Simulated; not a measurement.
**AlBH (quartet): correlated methods under varied settings at distance B1–Al2 = 1.937 Å**

Aim: run AlBH (quartet) at one geometry under a spread of methods and options, and see what each costs and gives.

The runs use an electronic-structure code, Gaussian basis; the settings change from run to run.

16 further runs of the same task are left out: 1 for a known fault of the program, 10 that didn't finish, 5 set aside as unsound or not needed.

### 1 What is computed

The geometry derives from a PBE0/def2-TZVP stationary point (not a proven minimum). One bond is set to the value named and the two fragments are kept rigid.

3 atoms, charge 0, spin multiplicity 4.

Atoms are counted from 1 here; the program's logs count them from 0.

Bond lengths: B1–Al2 1.937 Å, Al2–H3 1.577 Å. Angles: B1–Al2–H3 180.0°.

### 2 CCSD(T) on UHF/cc-pVDZ

Contents of in.yaml:

```yaml
crystal:
  periodic: [false, false, false]
  atoms:
    - {symbol: B, position_ang: [0.000000, 0.000000, 1.817000]}
    - {symbol: Al, position_ang: [0.000000, 0.000000, -0.120000]}
    - {symbol: H, position_ang: [0.000000, 0.000000, -1.697000]}
basis:
  gaussian: {orbitals: cc-pVDZ}
magnetization: {spin_polarized: true, initial_magnetization: 3}
hamiltonian: {pseudopotentials: {relativity: none}}
correlation: {method: ccsd_t, electrons: valence}
scf: {lower_state_search: full}
output: {forces: true}
```

Command:

```console
$ dft run in.yaml --threads 1 --pin off --events-out ev --progress --plain --max-ram 2393MiB
```

Standard output:

```text
Functional definition: HF
  name "HF"
  cite "Fock, Z. Phys. 61, 126 (1930) doi:10.1007/BF01340294"
  parent pbe
  exchange = exact_x
  correlation = 0
357 factors; integrals over basis functions are off by at most 9.7e-4 eV
mean field evaluation 1: about -7264.9331 eV, gradient 6.8e0 eV
mean field evaluation 2: about -7264.9949 eV, gradient 6.8e0 eV
mean field evaluation 4: about -7266.1733 eV, gradient 1.6e0 eV
mean field evaluation 8: about -7266.2879 eV, gradient 1.7e-1 eV
mean field evaluation 16: about -7266.2893 eV, gradient 2.5e-6 eV
mean field evaluation 32: about -7262.5664 eV, gradient 2.3e0 eV
mean field evaluation 64: about -7262.9249 eV, gradient 3.4e-1 eV
mean field evaluation 96: about -7262.9072 eV, gradient 2.5e-1 eV
mean field evaluation 128: about -7266.2887 eV, gradient 1.1e-1 eV
mean field evaluation 160: about -7262.9109 eV, gradient 3.2e-3 eV
mean field evaluation 192: about -7263.5973 eV, gradient 5.3e-3 eV
mean field evaluation 224: about -7265.6246 eV, gradient 5.2e0 eV
mean field evaluation 256: about -7263.5972 eV, gradient 2.4e-2 eV
mean field -7266.28925146 eV, -267.0312047236 hartree, gradient 2.5e-6 eV, S^2 3.757998; 6 other end points of the search recorded, 0 dependent functions left out
determinant -7266.28925146 eV, -267.0312047236 hartree, with singles and doubles -7269.55999324 eV, -267.1514022669 hartree
determinant -7263.59726017 eV, -266.9322758684 hartree, with singles and doubles -7266.51957696 eV, -267.0396690294 hartree
determinant -7262.91085885 eV, -266.9070510849 hartree, with singles and doubles -7266.09923817 eV, -267.0242218639 hartree
6 core orbitals not correlated: weight in the atoms' cores, before any rotation towards them, 1.000 or more for the frozen orbitals, at most 0.000 for the correlated occupied ones
reference -7266.28925146 eV, -267.0312047236 hartree; 5, 2 occupied and 26, 29 virtual orbitals, 357 factors
second order -2.53313840 eV of doubles, -0.00000000 eV of singles
cycle   1  -3.27111163 eV  change   -3.7e-4 eV  update   8.0e-4
cycle   2  -3.27136476 eV  change   -2.5e-4 eV  update   5.2e-4
cycle   3  -3.27140981 eV  change   -4.5e-5 eV  update   2.2e-4
cycle   4  -3.27140110 eV  change    8.7e-6 eV  update   1.1e-4
cycle   5  -3.27153554 eV  change   -1.3e-4 eV  update   3.5e-5
cycle   6  -3.27157029 eV  change   -3.5e-5 eV  update   7.2e-6
cycle   7  -3.27157446 eV  change   -4.2e-6 eV  update   2.8e-6
cycle   8  -3.27157272 eV  change    1.7e-6 eV  update   1.3e-6
cycle   9  -3.27157250 eV  change    2.1e-7 eV  update   3.7e-7
perturbative correction -0.12549970 eV, -0.0046120288 hartree
the calculation of the forces begins
Total energy: -7269.68632366 eV, -267.1560448243 hartree
Atom 0 at     0.000000     0.000000     1.817000 Å, force    -0.000000     0.000000     0.561922 eV/Å
Atom 1 at     0.000000     0.000000    -0.120000 Å, force     0.000000    -0.000000    -0.508112 eV/Å
Atom 2 at     0.000000     0.000000    -1.697000 Å, force     0.000000    -0.000000    -0.053810 eV/Å
Dipole moment:     0.000000    -0.000000    -0.440519 e Å
```

Wall time 3.2 s (1 thread of Arm Neoverse N1, shared host).

From the report: ⟨S²⟩ of the determinant 3.758 (pure quartet: 3.75); correlation -3.3971 eV; T1 0.029; largest double amplitude 0.08.

### 3 CCSD on ROHF/6-31G

Contents of in.yaml:

```yaml
crystal:
  periodic: [false, false, false]
  atoms:
    - {symbol: B, position_ang: [0.000000, 0.000000, 1.817000]}
    - {symbol: Al, position_ang: [0.000000, 0.000000, -0.120000]}
    - {symbol: H, position_ang: [0.000000, 0.000000, -1.697000]}
basis:
  gaussian: {orbitals: 6-31G}
magnetization: {spin_polarized: false, initial_magnetization: 3}
correlation: {method: ccsd, electrons: outside_noble_gas}
```

Same command.

Standard output:

```text
Functional definition: HF
  name "HF"
  cite "Fock, Z. Phys. 61, 126 (1930) doi:10.1007/BF01340294"
  parent pbe
  exchange = exact_x
  correlation = 0
296 factors; integrals over basis functions are off by at most 1.3e-4 eV
mean field evaluation 1: about -7263.5724 eV, gradient 7.1e0 eV
mean field evaluation 2: about -7263.6066 eV, gradient 7.2e0 eV
mean field evaluation 4: about -7265.0029 eV, gradient 2.0e0 eV
mean field evaluation 8: about -7265.1474 eV, gradient 3.0e-1 eV
mean field evaluation 16: about -7265.1491 eV, gradient 2.7e-6 eV
mean field evaluation 32: about -7264.9213 eV, gradient 1.6e0 eV
mean field evaluation 64: about -7261.5854 eV, gradient 7.6e-1 eV
mean field evaluation 96: about -7262.1167 eV, gradient 3.7e0 eV
mean field evaluation 128: about -7261.6085 eV, gradient 1.1e-1 eV
mean field evaluation 160: about -7261.2071 eV, gradient 2.0e-1 eV
mean field -7265.14913010 eV, -266.9893060364 hartree, gradient 2.7e-6 eV, S^2 3.750000; 5 other end points of the search recorded, 0 dependent functions left out
determinant -7265.14913010 eV, -266.9893060364 hartree, with singles and doubles -7267.32808146 eV, -267.0693810216 hartree
determinant -7262.50150528 eV, -266.8920076186 hartree, with singles and doubles -7264.23827638 eV, -266.9558327795 hartree
6 core orbitals not correlated: weight in the atoms' cores, before any rotation towards them, 1.000 or more for the frozen orbitals, at most 0.000 for the correlated occupied ones
reference -7265.14913010 eV, -266.9893060364 hartree; 5, 2 occupied and 13, 16 virtual orbitals, 296 factors
second order -1.57297781 eV of doubles, -0.01651733 eV of singles
cycle   1  -2.17888078 eV  change    7.1e-5 eV  update   6.5e-4
cycle   2  -2.17878796 eV  change    9.3e-5 eV  update   4.3e-4
cycle   3  -2.17877995 eV  change    8.0e-6 eV  update   1.5e-4
cycle   4  -2.17881895 eV  change   -3.9e-5 eV  update   8.5e-5
cycle   5  -2.17890536 eV  change   -8.6e-5 eV  update   2.6e-5
cycle   6  -2.17892601 eV  change   -2.1e-5 eV  update   5.5e-6
cycle   7  -2.17892672 eV  change   -7.1e-7 eV  update   2.0e-6
Total energy: -7267.32805683 eV, -267.0693801166 hartree
```

Wall time 0.82 s (1 thread of Arm Neoverse N1, shared host).

From the report: correlation -2.1789 eV; T1 0.030; largest double amplitude 0.10.

### 4 CCSDT(Q)/B on ROHF/6-31G

in.yaml, as its differences from that of step 3:

```diff
@@ -9,2 +9,3 @@
 magnetization: {spin_polarized: false, initial_magnetization: 3}
-correlation: {method: ccsd, electrons: outside_noble_gas}
+correlation: {method: ccsdt_q_b, electrons: outside_noble_gas}
+accuracy: high
```

The command is unchanged.

Standard output:

```text
Functional definition: HF
  name "HF"
  cite "Fock, Z. Phys. 61, 126 (1930) doi:10.1007/BF01340294"
  parent pbe
  exchange = exact_x
  correlation = 0
519 factors; integrals over basis functions are off by at most 3.0e-9 eV
mean field evaluation 1: about -7263.6066 eV, gradient 7.1e0 eV
mean field evaluation 2: about -7263.6122 eV, gradient 7.1e0 eV
mean field evaluation 4: about -7265.0066 eV, gradient 2.0e0 eV
mean field evaluation 8: about -7265.1474 eV, gradient 3.0e-1 eV
mean field evaluation 16: about -7265.1492 eV, gradient 1.7e-8 eV
mean field evaluation 32: about -7265.1222 eV, gradient 5.7e-1 eV
mean field evaluation 64: about -7262.5016 eV, gradient 2.5e-2 eV
mean field evaluation 96: about -7261.6030 eV, gradient 3.7e-1 eV
mean field evaluation 128: about -7261.2071 eV, gradient 1.3e-1 eV
mean field -7265.14923064 eV, -266.9893097311 hartree, gradient 1.7e-8 eV, S^2 3.750000; 3 other end points of the search recorded, 0 dependent functions left out
determinant -7265.14923064 eV, -266.9893097311 hartree, with singles and doubles -7267.32818865 eV, -267.0693849609 hartree
determinant -7262.50161531 eV, -266.8920116624 hartree, with singles and doubles -7264.23814362 eV, -266.9558279007 hartree
6 core orbitals not correlated: weight in the atoms' cores, before any rotation towards them, 1.000 or more for the frozen orbitals, at most 0.000 for the correlated occupied ones
reference -7265.14923064 eV, -266.9893097311 hartree; 5, 2 occupied and 13, 16 virtual orbitals, 519 factors
second order -1.57298650 eV of doubles, -0.01651729 eV of singles
cycle   1  -1.94528314 eV  change   -3.6e-1 eV  update   7.1e-2
cycle   2  -2.21017100 eV  change   -2.6e-1 eV  update   3.8e-2
cycle   3  -2.25452240 eV  change   -4.4e-2 eV  update   1.6e-2
cycle   4  -2.26529204 eV  change   -1.1e-2 eV  update   8.0e-3
cycle   5  -2.26829416 eV  change   -3.0e-3 eV  update   2.9e-3
cycle   6  -2.26745804 eV  change    8.4e-4 eV  update   1.2e-3
cycle   7  -2.26738047 eV  change    7.8e-5 eV  update   6.0e-4
cycle   8  -2.26776339 eV  change   -3.8e-4 eV  update   2.8e-4
cycle   9  -2.26777680 eV  change   -1.3e-5 eV  update   1.6e-4
cycle  10  -2.26772243 eV  change    5.4e-5 eV  update   6.9e-5
cycle  11  -2.26772721 eV  change   -4.8e-6 eV  update   3.2e-5
cycle  12  -2.26774144 eV  change   -1.4e-5 eV  update   1.2e-5
cycle  13  -2.26774961 eV  change   -8.2e-6 eV  update   5.4e-6
cycle  14  -2.26774854 eV  change    1.1e-6 eV  update   2.8e-6
cycle  15  -2.26774592 eV  change    2.6e-6 eV  update   1.3e-6
cycle  16  -2.26774554 eV  change    3.8e-7 eV  update   5.4e-7
cycle  17  -2.26774565 eV  change   -1.1e-7 eV  update   2.6e-7
cycle  18  -2.26774568 eV  change   -2.4e-8 eV  update   1.3e-7
cycle  19  -2.26774571 eV  change   -2.9e-8 eV  update   6.7e-8
cycle  20  -2.26774568 eV  change    2.8e-8 eV  update   3.2e-8
cycle  21  -2.26774568 eV  change   -1.2e-9 eV  update   2.8e-8
cycle  22  -2.26774568 eV  change   7.5e-10 eV  update   1.5e-8
cycle  23  -2.26774567 eV  change    5.5e-9 eV  update   7.0e-9
cycle  24  -2.26774567 eV  change    3.6e-9 eV  update   3.3e-9
cycle  25  -2.26774567 eV  change    1.8e-9 eV  update   1.6e-9
cycle  26  -2.26774567 eV  change   1.1e-10 eV  update  8.1e-10
perturbative correction -0.00586994 eV, -0.0002157162 hartree
Total energy: -7267.42284625 eV, -267.0728635634 hartree
```

Run time: 3.8 s. Hardware: 1 thread of Arm Neoverse N1, shared host.

From the report: correlation -2.2736 eV; T1 0.030; largest double amplitude 0.11.

### 5 BCCD/6-31G

in.yaml, as its differences from that of step 4:

```diff
@@ -9,3 +9,4 @@
 magnetization: {spin_polarized: false, initial_magnetization: 3}
-correlation: {method: ccsdt_q_b, electrons: outside_noble_gas}
-accuracy: high
+hamiltonian: {xc: {name: PBE0}}
+correlation: {method: bccd, electrons: all}
+output: {forces: true}
```

Launched as before.

Standard output:

```text
Functional definition: PBE0
  name "PBE0"
  cite "Adamo & Barone, J. Chem. Phys. 110, 6158 (1999) doi:10.1063/1.478522"
  cite "Perdew, Burke & Ernzerhof, Phys. Rev. Lett. 77, 3865 (1996) doi:10.1103/PhysRevLett.77.3865"
  parent pbe
  parameter a = 0.25
  parameter kappa = 0.804
  parameter beta = 0.06672455060314922
  exchange = (1 - a)*pbe_x(kappa = kappa, mu = beta*pi^2/3) + a*exact_x
  correlation = pbe_c(beta = beta)
296 factors; integrals over basis functions are off by at most 1.3e-4 eV
mean field evaluation 1: about -7278.5860 eV, gradient 8.0e0 eV
mean field evaluation 2: about -7278.6163 eV, gradient 7.9e0 eV
mean field evaluation 4: about -7279.0245 eV, gradient 3.1e0 eV
mean field evaluation 8: about -7279.1118 eV, gradient 1.4e-1 eV
mean field evaluation 16: about -7279.1120 eV, gradient 4.5e-6 eV
mean field -7279.11197640 eV, -267.5024311733 hartree, gradient 4.5e-6 eV, S^2 3.750000; 0 other end points of the search recorded, 0 dependent functions left out
mean field evaluation 32: about -7264.9544 eV, gradient 1.4e0 eV
reference -7264.92454777 eV, -266.9810527880 hartree; 11, 8 occupied and 13, 16 virtual orbitals, 296 factors
second order -1.87624434 eV of doubles, -0.17425731 eV of singles
cycle   1  -2.34657193 eV  change   -3.0e-1 eV  update   5.8e-2
cycle   2  -2.48923817 eV  change   -1.4e-1 eV  update   2.3e-2
cycle   3  -2.51114272 eV  change   -2.2e-2 eV  update   8.4e-3
cycle   4  -2.51432996 eV  change   -3.2e-3 eV  update   3.8e-3
cycle   5  -2.51622259 eV  change   -1.9e-3 eV  update   1.6e-3
cycle   6  -2.51620024 eV  change    2.2e-5 eV  update   6.0e-4
cycle   7  -2.51642702 eV  change   -2.3e-4 eV  update   2.1e-4
cycle   8  -2.51647888 eV  change   -5.2e-5 eV  update   7.3e-5
cycle   9  -2.51645722 eV  change    2.2e-5 eV  update   2.5e-5
cycle  10  -2.51646333 eV  change   -6.1e-6 eV  update   1.1e-5
cycle  11  -2.51646424 eV  change   -9.1e-7 eV  update   5.2e-6
cycle  12  -2.51646562 eV  change   -1.4e-6 eV  update   2.4e-6
cycle  13  -2.51646462 eV  change    9.9e-7 eV  update   9.1e-7
the calculation of the forces begins
Total energy: -7267.44101240 eV, -267.0735311572 hartree
Atom 0 at     0.000000     0.000000     1.817000 Å, force     0.000000    -0.000000     0.812781 eV/Å
Atom 1 at     0.000000     0.000000    -0.120000 Å, force    -0.000000     0.000000    -0.394237 eV/Å
Atom 2 at     0.000000     0.000000    -1.697000 Å, force    -0.000000    -0.000000    -0.418544 eV/Å
Dipole moment:    -0.000000    -0.000000    -0.322940 e Å
```

It took 3.6 s on 1 thread of Arm Neoverse N1, shared host.

From the report: correlation -2.5165 eV; largest double amplitude 0.10.

### 6 CASSCF(7,8)/6-31G

in.yaml, as its differences from that of step 5:

```diff
@@ -9,4 +9,2 @@
 magnetization: {spin_polarized: false, initial_magnetization: 3}
-hamiltonian: {xc: {name: PBE0}}
-correlation: {method: bccd, electrons: all}
-output: {forces: true}
+correlation: {active_space: {window: {electrons: 7, orbitals: 8}, states: [{multiplicity: 4, weights: [1, 1, 1]}, {multiplicity: 6, weights: [1]}], root: 2}}
```

The command is unchanged.

Standard output:

```text
Functional definition: HF
  name "HF"
  cite "Fock, Z. Phys. 61, 126 (1930) doi:10.1007/BF01340294"
  parent pbe
  exchange = exact_x
  correlation = 0
498 factors; integrals over basis functions are off by at most 8.3e-8 eV
mean field evaluation 1: about -7263.6070 eV, gradient 7.1e0 eV
mean field evaluation 2: about -7263.6123 eV, gradient 7.1e0 eV
mean field evaluation 4: about -7265.0066 eV, gradient 2.0e0 eV
mean field evaluation 8: about -7265.1474 eV, gradient 3.0e-1 eV
mean field evaluation 16: about -7263.9271 eV, gradient 4.8e0 eV
mean field -7265.14923062 eV, -266.9893097302 hartree, gradient 2.8e-6 eV, S^2 3.750000; 2 other end points of the search recorded, 0 dependent functions left out
reference -7265.14923062 eV, -266.9893097302 hartree; 11, 8 occupied and 13, 16 virtual orbitals, 498 factors
state -7266.25984254 eV, -267.0301239656 hartree
state -7263.37651789 eV, -266.9241637392 hartree
state -7263.37644045 eV, -266.9241608930 hartree
state -7259.91394115 eV, -266.7969163909 hartree
Total energy: -7263.37644045 eV, -266.9241608930 hartree
```

Run time: 8 s. Hardware: 1 thread of Arm Neoverse N1, shared host.

From the report: 1,568 determinants; active occupations (of the averaged states) 1.95, 1.73, 0.99, 0.75, 0.75, 0.51, 0.27, 0.05.

### 7 CASSCF(5,9)/6-31G*

Contents of in.yaml:

```yaml
crystal:
  periodic: [false, false, false]
  atoms:
    - {symbol: B, position_ang: [0.000000, 0.000000, 1.817000]}
    - {symbol: Al, position_ang: [0.000000, 0.000000, -0.120000]}
    - {symbol: H, position_ang: [0.000000, 0.000000, -1.697000]}
basis:
  gaussian: {orbitals: "6-31G*"}
magnetization: {spin_polarized: false, initial_magnetization: 3}
correlation: {active_space: {window: {electrons: 5, orbitals: 9}}}
```

Same command.

Standard output:

```text
Functional definition: HF
  name "HF"
  cite "Fock, Z. Phys. 61, 126 (1930) doi:10.1007/BF01340294"
  parent pbe
  exchange = exact_x
  correlation = 0
336 factors; integrals over basis functions are off by at most 1.1e-3 eV
mean field evaluation 1: about -7264.1528 eV, gradient 7.5e0 eV
mean field evaluation 2: about -7264.1673 eV, gradient 7.6e0 eV
mean field evaluation 4: about -7265.5346 eV, gradient 2.0e0 eV
mean field evaluation 8: about -7265.6691 eV, gradient 4.2e-1 eV
mean field evaluation 16: about -7265.6758 eV, gradient 1.7e-6 eV
mean field -7265.67577903 eV, -267.0086600273 hartree, gradient 1.7e-6 eV, S^2 3.750000; 2 other end points of the search recorded, 0 dependent functions left out
reference -7265.67577903 eV, -267.0086600273 hartree; 11, 8 occupied and 25, 28 virtual orbitals, 336 factors
state -7267.16161183 eV, -267.0632633755 hartree
1 active orbitals were swapped for others, from the solution at -7267.12935428 eV, -267.0620779324 hartree to that at -7267.16161183 eV, -267.0632633755 hartree; typed "places" are swapped only where nearly empty or full, and so, without "given_window_search", are "orbital_numbers", "shells" and a window whose orbitals a file names under [Active]
Total energy: -7267.16161183 eV, -267.0632633755 hartree
```

It took 9.5 s on 1 thread of Arm Neoverse N1, shared host.

From the report: 1,134 determinants; active occupations 1.94, 0.99, 0.98, 0.98, 0.03, 0.03, 0.03, 0.01, 0.01.

### 8 The runs in one table

Where basis and cores are those of an earlier FCI/6-31G run (-7267.4252 eV), and the state is the same kind, the miss against it is given.

```
                                           level         correlated  functions  energy (eV)  from FCI (meV)    time
                          CCSD(T) on UHF/cc-pVDZ            valence         37   -7269.6863                   3.2 s
                              CCSD on ROHF/6-31G  outside noble gas         24   -7267.3281            97.1  0.82 s
                        CCSDT(Q)/B on ROHF/6-31G  outside noble gas         24   -7267.4228             2.3   3.8 s
                   BCCD/6-31G (on PBE0 orbitals)                all         24   -7267.4410                   3.6 s
CASSCF(7,8)/6-31G (excited root 2 of an average)                            24   -7263.3764                     8 s
                              CASSCF(5,9)/6-31G*                            36   -7267.1616                   9.5 s
```

### 9 Results

```
quantity                       value
    runs                           6
quickest  CCSD on ROHF/6-31G, 0.82 s
 slowest   CASSCF(5,9)/6-31G*, 9.5 s
```

In words: Total energies in different bases, with other cores or another treatment of relativity can't be set against each other. CASSCF(5,9)/6-31G* took 12 times as long as CCSD on ROHF/6-31G; the jobs differ in more than the method. Among the correlated runs with a miss given, it spans +2 to +97 meV.
